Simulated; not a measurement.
# The cluster S3+ (doublet): a spread of methods and bases

How do the results and run time of the cluster S3+ (doublet) respond when the settings are drawn wide?

Computed with an electronic-structure code, Gaussian basis. Level: the settings change from run to run.

## (1) The relaxed structure

The structure was relaxed beforehand with PBE-D4 in a triple-zeta def2 set.

3 atoms, charge 1, spin multiplicity 2.

Atoms are counted from 1 here; the program's logs count them from 0.

Bond lengths: S1–S2 2.018 Å, S1–S3 2.181 Å, S2–S3 2.018 Å. Angles: S2–S1–S3 57.3°, S1–S2–S3 65.4°, S1–S3–S2 57.3°.

## (2) RPBE/cc-pVTZ-DK

Set apart from the defaults: atoms shaken by 0.15 Å, D4 dispersion.

in.yaml reads:

```yaml
crystal:
  periodic: [false, false, false]
  atoms:
    - {symbol: S, position_ang: [-0.279907, 0.996530, 0.484240]}
    - {symbol: S, position_ang: [1.030473, -0.009186, 0.018443]}
    - {symbol: S, position_ang: [-0.319580, -0.893601, -0.855914]}
basis:
  gaussian: {orbitals: cc-pVTZ-DK}
total_charge: 1
magnetization: {spin_polarized: true, initial_magnetization: 1}
hamiltonian: {xc: {name: RPBE}, dispersion: d4}
output: {forces: true}
```

Run with:

```bash
dft run in.yaml --threads 4 --pin off --events-out ev --progress --plain --max-ram 3916MiB
```

Log:

```text
Functional definition: RPBE
  name "RPBE"
  cite "Hammer, Hansen & Nørskov, Phys. Rev. B 59, 7413 (1999) doi:10.1103/PhysRevB.59.7413"
  cite "Perdew, Burke & Ernzerhof, Phys. Rev. Lett. 77, 3865 (1996) doi:10.1103/PhysRevLett.77.3865"
  parameter kappa = 0.804
  parameter beta = 0.06672455060314922
  exchange = rpbe_x(kappa = kappa, mu = beta*pi^2/3)
  correlation = pbe_c(beta = beta)
810 factors; their error is unknown
mean field evaluation 1: about -32578.7838 eV, gradient 2.6e1 eV
mean field evaluation 2: about -32571.3372 eV, gradient 4.4e1 eV
mean field evaluation 4: about -32581.8823 eV, gradient 9.0e0 eV
mean field evaluation 8: about -32582.3950 eV, gradient 6.0e-2 eV
mean field evaluation 16: about -32582.3531 eV, gradient 7.0e-5 eV
mean field evaluation 32: about -32582.0310 eV, gradient 5.0e-1 eV
mean field evaluation 64: about -32578.4913 eV, gradient 1.3e1 eV
mean field -32582.35305695 eV, -1197.3793897310 hartree, gradient 6.0e-6 eV, S^2 0.752930; 8 other end points of the search recorded, 0 dependent functions left out
the calculation of the forces begins
reference -32582.35308520 eV, -1197.3793907691 hartree; 24, 23 occupied and 78, 79 virtual orbitals, 810 factors
Total energy: -32582.73072239 eV, -1197.3932686798 hartree
Relativity: scalar
Atom 0 at    -0.279907     0.996530     0.484240 Å, force   -10.289124     6.251213     2.497026 eV/Å
Atom 1 at     1.030473    -0.009186     0.018443 Å, force    15.326228    -4.548748    -0.361083 eV/Å
Atom 2 at    -0.319580    -0.893601    -0.855914 Å, force    -5.037104    -1.702465    -2.135943 eV/Å
Dipole moment:     0.055522     0.018074     0.023056 e Å
```

Wall time 4.7 s (4 threads of Arm Neoverse V1, shared host).

Largest force 15.991 eV/Å, ⟨S²⟩ 0.753.

## (3) B3LYP/6-31G

This run has D4 dispersion.

in.yaml reads:

```yaml
crystal:
  periodic: [false, false, false]
  atoms:
    - {symbol: S, position_ang: [-0.522475, 0.962215, 0.557062]}
    - {symbol: S, position_ang: [1.128970, -0.071695, 0.033114]}
    - {symbol: S, position_ang: [-0.606496, -0.890519, -0.590176]}
basis:
  gaussian: {orbitals: 6-31G}
total_charge: 1
magnetization: {spin_polarized: true, initial_magnetization: 1}
hamiltonian: {xc: {name: B3LYP}, dispersion: d4}
scf: {omitted_lower_state_checks: [starts]}
```

Launched as before.

Log, shortened:

```text
Functional definition: B3LYP
  name "B3LYP"
  cite "Stephens, Devlin, Chabalowski & Frisch, J. Phys. Chem. 98, 11623 (1994) doi:10.1021/j100096a001"
  cite "Becke, Phys. Rev. A 38, 3098 (1988) doi:10.1103/PhysRevA.38.3098"
  cite "Lee, Yang & Parr, Phys. Rev. B 37, 785 (1988) doi:10.1103/PhysRevB.37.785"
  cite "Vosko, Wilk & Nusair, Can. J. Phys. 58, 1200 (1980) doi:10.1139/p80-159"
[...]
433 factors; integrals over basis functions are off by at most 9.7e-5 eV
[...]
mean field -32491.88393376 eV, -1194.0547107759 hartree, gradient 2.5e-5 eV, S^2 0.751473; 0 other end points of the search recorded, 0 dependent functions left out
reference -32491.88412824 eV, -1194.0547179227 hartree; 24, 23 occupied and 15, 16 virtual orbitals, 433 factors
Total energy: -32492.05845896 eV, -1194.0611244587 hartree
Checks for a lower state left out: starts
```

Run time: 0.45 s. Hardware: 4 threads of Arm Neoverse V1, shared host.

⟨S²⟩ 0.751.

## (4) B3LYP/cc-pVTZ-DK

Options: atoms shaken by 0.15 Å, finite nuclei, D4 dispersion.

in.yaml reads:

```yaml
crystal:
  periodic: [false, false, false]
  atoms:
    - {symbol: S, position_ang: [-0.412128, 0.722034, 0.679186]}
    - {symbol: S, position_ang: [1.197737, -0.017526, -0.249862]}
    - {symbol: S, position_ang: [-0.820799, -0.823890, -0.624291]}
basis:
  gaussian: {orbitals: cc-pVTZ-DK, nuclear_model: gaussian}
total_charge: 1
magnetization: {spin_polarized: true, initial_magnetization: 1}
hamiltonian: {xc: {name: B3LYP}, dispersion: d4}
scf: {omitted_lower_state_checks: [starts]}
output: {forces: true}
```

Launched as before.

Log, shortened:

```text
Functional definition: B3LYP
  name "B3LYP"
  cite "Stephens, Devlin, Chabalowski & Frisch, J. Phys. Chem. 98, 11623 (1994) doi:10.1021/j100096a001"
  cite "Becke, Phys. Rev. A 38, 3098 (1988) doi:10.1103/PhysRevA.38.3098"
  cite "Lee, Yang & Parr, Phys. Rev. B 37, 785 (1988) doi:10.1103/PhysRevB.37.785"
  cite "Vosko, Wilk & Nusair, Can. J. Phys. 58, 1200 (1980) doi:10.1139/p80-159"
[...]
858 factors; their error is unknown
[...]
mean field -32588.13333861 eV, -1197.5918111639 hartree, gradient 2.1e-5 eV, S^2 0.754415; 0 other end points of the search recorded, 0 dependent functions left out
[...]
reference -32588.13353775 eV, -1197.5918184819 hartree; 24, 23 occupied and 78, 79 virtual orbitals, 858 factors
Total energy: -32588.30773576 eV, -1197.5982201408 hartree
Relativity: scalar
Atom 0 at    -0.412128     0.722034     0.679186 Å, force    -0.134971    -0.067224    -0.036851 eV/Å
Atom 1 at     1.197737    -0.017526    -0.249862 Å, force    -0.143695    -0.147162    -0.106352 eV/Å
Atom 2 at    -0.820799    -0.823890    -0.624291 Å, force     0.278666     0.214386     0.143203 eV/Å
Dipole moment:     0.004713     0.106591     0.093844 e Å
Checks for a lower state left out: starts
```

Run time: 1.8 s. Hardware: 4 threads of Arm Neoverse V1, shared host.

Largest force 0.380 eV/Å, ⟨S²⟩ 0.754.

## (5) r2SCAN0/def2-mTZVP

This run has charge +2, multiplicity 1, unrestricted orbitals, atoms shaken by 0.03 Å, the search for lower states set to off.

in.yaml reads:

```yaml
crystal:
  periodic: [false, false, false]
  atoms:
    - {symbol: S, position_ang: [-0.526654, 0.989353, 0.577553]}
    - {symbol: S, position_ang: [1.161391, -0.028536, 0.020158]}
    - {symbol: S, position_ang: [-0.612226, -0.882414, -0.613917]}
basis:
  gaussian: {orbitals: def2-mTZVP}
total_charge: 2
magnetization: {spin_polarized: true, initial_magnetization: 0}
hamiltonian: {xc: {name: r2SCAN0}}
scf: {lower_state_search: off}
output: {forces: true}
```

The command is unchanged.

Log, shortened:

```text
Functional definition: r2SCAN0
  name "r2SCAN0"
  cite "Bursch, Neugebauer, Ehlert & Grimme, J. Chem. Phys. 156, 134105 (2022) doi:10.1063/5.0086040"
  cite "Furness, Kaplan, Ning, Perdew & Sun, J. Phys. Chem. Lett. 11, 8208 (2020) doi:10.1021/acs.jpclett.0c02405"
  cite "Furness, Kaplan, Ning, Perdew & Sun, J. Phys. Chem. Lett. 11, 9248 (2020) doi:10.1021/acs.jpclett.0c03077"
  parent r2scan
[...]
576 factors; integrals over basis functions are off by at most 1.1e-3 eV
[...]
mean field -32476.88469904 eV, -1193.5034990666 hartree, gradient 4.7e-6 eV, S^2 0.000000; 0 other end points of the search recorded, 0 dependent functions left out
[...]
reference -32476.88470676 eV, -1193.5034993503 hartree; 23, 23 occupied and 43, 43 virtual orbitals, 576 factors
Total energy: -32476.88470676 eV, -1193.5034993503 hartree
Atom 0 at    -0.526654     0.989353     0.577553 Å, force     1.876692    -0.008145     0.092793 eV/Å
Atom 1 at     1.161391    -0.028536     0.020158 Å, force    -3.852577     0.126181    -0.121075 eV/Å
Atom 2 at    -0.612226    -0.882414    -0.613917 Å, force     1.975885    -0.118036     0.028282 eV/Å
Dipole moment:     0.177940     0.001817     0.010441 e Å
Checks for a lower state left out: stability, starts, cluster_reference, orbital_swaps, neighbouring_geometries, increment
```

Wall time 1.2 s (4 threads of Arm Neoverse V1, shared host).

Largest force 3.857 eV/Å, ⟨S²⟩ 0.000.

## (6) All runs side by side

```tsv
level	charge	multiplicity	geometry	functions	energy (eV)	time
RPBE/cc-pVTZ-DK	1	2	shaken	102	-32582.731	4.7 s
B3LYP/6-31G	1	2	relaxed	39	-32492.058	0.45 s
B3LYP/cc-pVTZ-DK	1	2	shaken	102	-32588.308	1.8 s
r2SCAN0/def2-mTZVP	2	1	shaken	66	-32476.885	1.2 s
```

## (7) Results

```
quantity                   value
    runs                       4
quickest     B3LYP/6-31G, 0.45 s
 slowest  RPBE/cc-pVTZ-DK, 4.7 s
```

**Reading.** The runs differ in state or geometry as well as level, so their energies can't be set against each other. RPBE/cc-pVTZ-DK took 10 times as long as B3LYP/6-31G. The jobs differ in tasks and options as well as level.
